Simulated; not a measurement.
# C5H9N: single points with varied inputs, part 2 of 2

Gaussian basis; the settings change from run to run.

**8. B3LYP5/pcseg-2**

Options: unrestricted orbitals, a point charge of 0.50 e beside it, the search for lower states set to light.

Contents of in.yaml:

```yaml
crystal:
  periodic: [false, false, false]
  atoms:
    - {symbol: C, position_ang: [-0.571816, -0.560970, 1.249363]}
    - {symbol: C, position_ang: [-0.059400, 0.182614, 0.012921]}
    - {symbol: C, position_ang: [1.470704, 0.150433, -0.032341]}
    - {symbol: C, position_ang: [-0.643240, -0.435132, -1.260584]}
    - {symbol: C, position_ang: [-0.494520, 1.580505, 0.095504]}
    - {symbol: N, position_ang: [-0.835630, 2.676936, 0.160660]}
    - {symbol: H, position_ang: [-0.253763, -1.604916, 1.199253]}
    - {symbol: H, position_ang: [-1.661450, -0.533278, 1.300621]}
    - {symbol: H, position_ang: [-0.173236, -0.121366, 2.165103]}
    - {symbol: H, position_ang: [1.849182, 0.689209, -0.902499]}
    - {symbol: H, position_ang: [1.807281, -0.887072, -0.093901]}
    - {symbol: H, position_ang: [1.899648, 0.600791, 0.864255]}
    - {symbol: H, position_ang: [-0.296654, 0.095415, -2.148894]}
    - {symbol: H, position_ang: [-0.325039, -1.477684, -1.333553]}
    - {symbol: H, position_ang: [-1.733965, -0.406386, -1.246606]}
basis:
  gaussian: {orbitals: pcseg-2, point_charges: [{charge: 0.50, position_ang: [4.527, -0.387, -0.554]}]}
magnetization: {spin_polarized: true, initial_magnetization: 0}
hamiltonian: {xc: {name: B3LYP5}}
scf: {lower_state_search: light}
output: {forces: true}
```

The run is started by

```console
$ dft run in.yaml --threads 2 --pin off --events-out ev --progress --plain --max-ram 32768MiB --backend cuda --devices 0, --max-vram 18GiB
```

Output:

```text
Functional definition: B3LYP5
  name "B3LYP5"
  cite "Stephens, Devlin, Chabalowski & Frisch, J. Phys. Chem. 98, 11623 (1994) doi:10.1021/j100096a001"
  cite "Becke, Phys. Rev. A 38, 3098 (1988) doi:10.1103/PhysRevA.38.3098"
  cite "Lee, Yang & Parr, Phys. Rev. B 37, 785 (1988) doi:10.1103/PhysRevB.37.785"
  cite "Vosko, Wilk & Nusair, Can. J. Phys. 58, 1200 (1980) doi:10.1139/p80-159"
  parameter a0 = 0.2
  parameter ax = 0.72
  parameter ac = 0.81
  exchange = (1 - a0 - ax)*slater_x + ax*b88_x + a0*exact_x
  correlation = (1 - ac)*vwn5_c + ac*lyp_c
1420 factors; their error is unknown
mean field evaluation 1: about -6805.0981 eV, gradient 5.7e1 eV
mean field evaluation 2: about -6797.6629 eV, gradient 6.6e1 eV
mean field evaluation 4: about -6819.7882 eV, gradient 6.6e0 eV
mean field evaluation 8: about -6819.9659 eV, gradient 2.6e-1 eV
mean field evaluation 16: about -6819.9290 eV, gradient 4.5e-4 eV
mean field -6819.92904617 eV, -250.6277697327 hartree, gradient 5.0e-5 eV, S^2 0.000000; 0 other end points of the search recorded, 0 dependent functions left out
the calculation of the forces begins
reference -6819.92936154 eV, -250.6277813225 hartree; 23, 23 occupied and 283, 283 virtual orbitals, 1420 factors
Total energy: -6819.92936154 eV, -250.6277813225 hartree
Atom 0 at    -0.571816    -0.560970     1.249363 Å, force    -0.039985    -0.180472     0.265542 eV/Å
Atom 1 at    -0.059400     0.182614     0.012921 Å, force    -0.169911     0.083146    -0.013683 eV/Å
Atom 2 at     1.470704     0.150433    -0.032341 Å, force     0.466861     0.000630     0.019651 eV/Å
Atom 3 at    -0.643240    -0.435132    -1.260584 Å, force    -0.066516    -0.150707    -0.271982 eV/Å
Atom 4 at    -0.494520     1.580505     0.095504 Å, force    -0.027637     0.252942     0.014872 eV/Å
Atom 5 at    -0.835630     2.676936     0.160660 Å, force     0.016172     0.002271    -0.003337 eV/Å
Atom 6 at    -0.253763    -1.604916     1.199253 Å, force    -0.047004     0.027879     0.032359 eV/Å
Atom 7 at    -1.661450    -0.533278     1.300621 Å, force     0.082705    -0.004842     0.003225 eV/Å
Atom 8 at    -0.173236    -0.121366     2.165103 Å, force    -0.046675    -0.032212    -0.020265 eV/Å
Atom 9 at     1.849182     0.689209    -0.902499 Å, force    -0.045881     0.052696    -0.037597 eV/Å
Atom 10 at     1.807281    -0.887072    -0.093901 Å, force    -0.048516    -0.074706     0.016541 eV/Å
Atom 11 at     1.899648     0.600791     0.864255 Å, force    -0.025203     0.009050     0.009521 eV/Å
Atom 12 at    -0.296654     0.095415    -2.148894 Å, force    -0.047645    -0.030029     0.015570 eV/Å
Atom 13 at    -0.325039    -1.477684    -1.333553 Å, force    -0.050664     0.027998    -0.023686 eV/Å
Atom 14 at    -1.733965    -0.406386    -1.246606 Å, force     0.082560    -0.006980    -0.013853 eV/Å
Dipole moment:     0.027508    -0.776099    -0.018303 e Å
```

Wall time 19 s (1 × H100 (card shared with other runs) with 2 threads of AMD EPYC 7R13, shared host); peak host memory 0.9 GiB.

Largest force 0.467 eV/Å, dipole 3.73 D, ⟨S²⟩ 0.000.

**9. revPBE0/def2-TZVPD**

Set apart from the defaults: atoms shaken by 0.08 Å, a point charge of -1.00 e beside it, D4 dispersion.

Contents of in.yaml:

```yaml
crystal:
  periodic: [false, false, false]
  atoms:
    - {symbol: C, position_ang: [-0.506728, -0.502116, 1.292531]}
    - {symbol: C, position_ang: [-0.140601, -0.021873, -0.122197]}
    - {symbol: C, position_ang: [1.398675, 0.061026, -0.069696]}
    - {symbol: C, position_ang: [-0.579670, -0.460523, -1.349208]}
    - {symbol: C, position_ang: [-0.598836, 1.701819, 0.015037]}
    - {symbol: N, position_ang: [-0.843774, 2.813294, 0.098453]}
    - {symbol: H, position_ang: [-0.069135, -1.510626, 1.112373]}
    - {symbol: H, position_ang: [-1.628124, -0.411767, 1.307725]}
    - {symbol: H, position_ang: [-0.115336, -0.227502, 2.271973]}
    - {symbol: H, position_ang: [1.702190, 0.620839, -0.864817]}
    - {symbol: H, position_ang: [1.844852, -0.947360, -0.046299]}
    - {symbol: H, position_ang: [1.819748, 0.460622, 0.704022]}
    - {symbol: H, position_ang: [-0.272841, 0.175242, -2.175406]}
    - {symbol: H, position_ang: [-0.295900, -1.431754, -1.477637]}
    - {symbol: H, position_ang: [-1.824933, -0.444472, -1.227453]}
basis:
  gaussian: {orbitals: def2-TZVPD, point_charges: [{charge: -1.00, position_ang: [5.316, 0.591, -0.183]}]}
hamiltonian: {xc: {name: revPBE0}, dispersion: d4}
output: {forces: true}
```

Launched as before.

Output:

```text
Functional definition: revPBE0
  name "revPBE0"
  cite "Zhang & Yang, Phys. Rev. Lett. 80, 890 (1998) doi:10.1103/PhysRevLett.80.890"
  cite "Adamo & Barone, J. Chem. Phys. 110, 6158 (1999) doi:10.1063/1.478522"
  cite "Perdew, Burke & Ernzerhof, Phys. Rev. Lett. 77, 3865 (1996) doi:10.1103/PhysRevLett.77.3865"
  parameter a = 0.25
  parameter kappa = 1.245
  parameter beta = 0.06672455060314922
  exchange = (1 - a)*pbe_x(kappa = kappa, mu = beta*pi^2/3) + a*exact_x
  correlation = pbe_c(beta = beta)
1508 factors; their error is unknown
mean field evaluation 1: about -6805.8612 eV, gradient 7.6e1 eV
mean field evaluation 2: about -6800.2734 eV, gradient 8.8e1 eV
mean field evaluation 4: about -6818.2906 eV, gradient 5.4e0 eV
mean field evaluation 8: about -6818.3556 eV, gradient 4.2e-1 eV
mean field evaluation 16: about -6818.3325 eV, gradient 8.3e-3 eV
mean field -6818.33250599 eV, -250.5690979632 hartree, gradient 3.2e-5 eV, S^2 0.000000; 0 other end points of the search recorded, 0 dependent functions left out
the calculation of the forces begins
reference -6818.33255595 eV, -250.5690997993 hartree; 23, 23 occupied and 280, 280 virtual orbitals, 1508 factors
Total energy: -6819.04047175 eV, -250.5951152252 hartree
Atom 0 at    -0.506728    -0.502116     1.292531 Å, force    -2.207770    -2.330589    -2.198321 eV/Å
Atom 1 at    -0.140601    -0.021873    -0.122197 Å, force     4.224528     7.803702     6.863670 eV/Å
Atom 2 at     1.398675     0.061026    -0.069696 Å, force    -2.659316    -3.669789    -2.943007 eV/Å
Atom 3 at    -0.579670    -0.460523    -1.349208 Å, force    -6.782374     0.501928    -1.881937 eV/Å
Atom 4 at    -0.598836     1.701819     0.015037 Å, force     1.238316    -4.453128    -0.792478 eV/Å
Atom 5 at    -0.843774     2.813294     0.098453 Å, force    -0.497406     1.640929     0.207502 eV/Å
Atom 6 at    -0.069135    -1.510626     1.112373 Å, force    -1.205905    -0.428087     0.918788 eV/Å
Atom 7 at    -1.628124    -0.411767     1.307725 Å, force     0.786366    -0.990256     0.550169 eV/Å
Atom 8 at    -0.115336    -0.227502     2.271973 Å, force     0.581467     1.203768    -0.779784 eV/Å
Atom 9 at     1.702190     0.620839    -0.864817 Å, force     1.405211     1.081925    -2.540569 eV/Å
Atom 10 at     1.844852    -0.947360    -0.046299 Å, force    -0.253496     0.078546    -0.694492 eV/Å
Atom 11 at     1.819748     0.460622     0.704022 Å, force     1.838942     2.806578     5.056201 eV/Å
Atom 12 at    -0.272841     0.175242    -2.175406 Å, force    -0.021564    -0.059187     0.033043 eV/Å
Atom 13 at    -0.295900    -1.431754    -1.477637 Å, force     0.771861    -2.885890    -0.746671 eV/Å
Atom 14 at    -1.824933    -0.444472    -1.227453 Å, force     2.929273    -0.238107    -1.065027 eV/Å
Dipole moment:     0.633921    -0.971827    -0.072057 e Å
```

Run time: 14 s. Hardware: 1 × H100 (card shared with other runs) with 2 threads of AMD EPYC 7R13, shared host; peak host memory 0.88 GiB.

Largest force 11.218 eV/Å, dipole 5.58 D.

**10. SPW92/def2-TZVPP**

Options: multiplicity 3, atoms shaken by 0.15 Å, a point charge of -1.00 e beside it.

Contents of in.yaml:

```yaml
crystal:
  periodic: [false, false, false]
  atoms:
    - {symbol: C, position_ang: [-0.542739, -0.554725, 1.276357]}
    - {symbol: C, position_ang: [-0.050059, 0.007691, -0.044352]}
    - {symbol: C, position_ang: [1.664267, 0.165665, 0.093130]}
    - {symbol: C, position_ang: [-0.662791, -0.471638, -1.385110]}
    - {symbol: C, position_ang: [-0.720996, 1.692952, -0.132795]}
    - {symbol: N, position_ang: [-1.072595, 2.692451, 0.350080]}
    - {symbol: H, position_ang: [-0.044653, -1.517569, 1.183950]}
    - {symbol: H, position_ang: [-1.891617, -0.206441, 1.695516]}
    - {symbol: H, position_ang: [-0.357514, -0.312966, 2.125703]}
    - {symbol: H, position_ang: [1.634167, 0.422723, -0.878293]}
    - {symbol: H, position_ang: [1.905131, -1.053114, -0.192093]}
    - {symbol: H, position_ang: [1.858982, 0.638656, 0.940721]}
    - {symbol: H, position_ang: [-0.190744, -0.129640, -2.203506]}
    - {symbol: H, position_ang: [-0.137468, -1.429208, -1.397719]}
    - {symbol: H, position_ang: [-1.828046, -0.483804, -1.378241]}
basis:
  gaussian: {orbitals: def2-TZVPP, point_charges: [{charge: -1.00, position_ang: [5.065, 0.298, 0.760]}]}
magnetization: {spin_polarized: true, initial_magnetization: 2}
hamiltonian: {xc: {name: SPW92}}
```

Same command.

Output:

```text
Functional definition: SPW92
  name "SPW92"
  cite "Dirac, Proc. Camb. Phil. Soc. 26, 376 (1930) doi:10.1017/S0305004100016108"
  cite "Slater, Phys. Rev. 81, 385 (1951) doi:10.1103/PhysRev.81.385"
  cite "Perdew & Wang, Phys. Rev. B 45, 13244 (1992) doi:10.1103/PhysRevB.45.13244"
  exchange = slater_x
  correlation = pw_c
1586 factors; their error is unknown
mean field evaluation 1: about -6726.8328 eV, gradient 6.8e1 eV
mean field evaluation 2: about -6565.5390 eV, gradient 1.4e2 eV
mean field evaluation 4: about -6748.2599 eV, gradient 1.4e1 eV
mean field evaluation 8: about -6748.7663 eV, gradient 1.3e1 eV
mean field evaluation 16: about -6750.2103 eV, gradient 8.9e-4 eV
mean field evaluation 32: about -6747.8391 eV, gradient 1.4e1 eV
mean field evaluation 64: about -6750.0598 eV, gradient 1.8e0 eV
mean field evaluation 96: about -6750.1331 eV, gradient 1.6e-1 eV
mean field -6750.21031909 eV, -248.0656537698 hartree, gradient 4.7e-6 eV, S^2 2.003099; 10 other end points of the search recorded, 0 dependent functions left out
reference -6750.21036216 eV, -248.0656553526 hartree; 24, 22 occupied and 288, 290 virtual orbitals, 1586 factors
Total energy: -6750.21036216 eV, -248.0656553526 hartree
```

Run time: 29 s. Hardware: 1 × H100 (card shared with other runs) with 2 threads of AMD EPYC 7R13, shared host; peak host memory 0.94 GiB.

⟨S²⟩ 2.003.

**11. All runs side by side**

```csv
level,charge,multiplicity,geometry,functions,energy (eV),time
BCCD(T)/x2c-TZVPPall,0,1,relaxed,312,-6809.686,29 s
PBE-QIDH/STO-3G,0,1,relaxed,39,-6723.567,1.2 s
SVWN5/def2-TZVPP,0,1,relaxed,312,-6762.016,8.5 s
PBE0/aug-cc-pVDZ,0,3,shaken,219,-6798.515,82 s
B2PLYP/cc-pVDZ,0,1,relaxed,129,-6814.428,5.5 s
wPBEh/cc-pVTZ-DK,0,1,shaken,306,-6808.716,19 s
B3LYP5/pcseg-2,0,1,"relaxed, point charge",306,-6819.929,19 s
revPBE0/def2-TZVPD,0,1,"shaken, point charge",303,-6819.040,14 s
SPW92/def2-TZVPP,0,3,"shaken, point charge",312,-6750.210,29 s
```

**12. Results**

This closing draws on all 2 parts.

| quantity | value |
| --- | --- |
| runs | 9 |
| quickest | PBE-QIDH/STO-3G, 1.2 s |
| slowest | PBE0/aug-cc-pVDZ, 82 s |
| spread of total energies, same state and geometry | 90.9 eV |

In words: Run time spans a factor of 70, from PBE-QIDH/STO-3G to PBE0/aug-cc-pVDZ. The jobs differ in tasks and options as well as level. Total energies at one charge and spin differ by 91 eV between levels, so only differences within one level mean anything. At the PBE0-D4/def2-TZVP geometry and in the same state, runs without warnings or point charges leave forces up to 1.19 eV/Å (SVWN5/def2-TZVPP), against 23.5 eV/Å where the atoms were moved.
